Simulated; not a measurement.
Data sheet: Cu3Pd (DFT)

Cu3Pd:
```yaml
crystal:
  lattice:
    - [3.61268, 0.00000, 0.00000]
    - [0.00000, 3.61268, 0.00000]
    - [0.00000, 0.00000, 3.61268]
  atoms:
    - { symbol: Cu, position: [0.00000, 0.50000, 0.50000] }
    - { symbol: Cu, position: [0.50000, 0.00000, 0.50000] }
    - { symbol: Cu, position: [0.50000, 0.50000, 0.00000] }
    - { symbol: Pd, position: [0.00000, 0.00000, 0.00000] }
```

Space group Pm-3m (No. 221), Cu3Au type; conventional cell a = b = c = 3.6127 Å, α = β = γ = 90.00°.

Method: plane-wave PAW LDA. Geometry: relaxed at this level of theory. Other levels are named where they apply.

### Cell and energy

```
Quantity                                                       Result
-----------------------------------------------------  --------------
Volume per atom                                              11.79 Å³
Density                                                   10.46 g/cm³
Formation energy from the elements (no fitted shifts)  -0.090 eV/atom
```

### Electronic structure

```
Item                                                                        Result
------------------------------------  --------------------------------------------
Electronic character                                             metallic (no gap)
Density of states at the Fermi level  0.48 states/eV per atom (mean over ±0.08 eV)
```

### Mechanics

```
Item                                                                           Value
--------------------------------------------  --------------------------------------
Bulk modulus (Birch–Murnaghan fit)                                           198 GPa
Pressure derivative B′                                                           5.1
Elastic constants (relaxed ions, GPa)               C11 = 244, C12 = 175, C44 = 92.7
Mechanical stability                          stable (all eigenvalues of C positive)
Hill bulk and shear moduli                                          198 and 62.4 GPa
Young's modulus                                                              169 GPa
Poisson's ratio                                                                 0.36
Debye temperature from the elastic constants                                   360 K
```

### Phonons

```
Quantity                                        Value
-----------------------------  ----------------------
Highest zone-centre frequency                260 cm⁻¹
Zone-centre stability          no imaginary mode at Γ
```

Measured values beside these (the calculation is for a static lattice, so differences also hold thermal and zero-point effects unless the basis says static lattice):

| quantity | measured | LDA | basis and source |
|---|---|---|---|
| ΔH_f (eV/atom) | -0.08 | -0.09 | room temperature; 298 K; as given in Amanda Wang, Ryan Kingsbury, Matthew McDermott et al., Scientific Reports (2021), doi:10.1038/s41598-021-94550-5 |

The first step of the workflow began from a Materials Project structure, measured or hypothetical; the Crystallography Open Database files this formula in space group No. 221, but the cells were not matched. Its standing as an ambient phase is unchecked. Symmetry was held in the LDA relaxation. No spin polarisation was allowed. As this level gives no gap, shear constants depend on the k-mesh and smearing (Fermi–Dirac, 0.1 eV here). As this level gives no gap, phonon frequencies hold no LO–TO term and depend on the k-mesh and smearing (Fermi–Dirac, 0.1 eV here). The references are the lowest solids computed at this level, not always the standard phases. Spin–orbit coupling is left out wherever it is not named.

Potentials: the later of the program's two PAW sets.
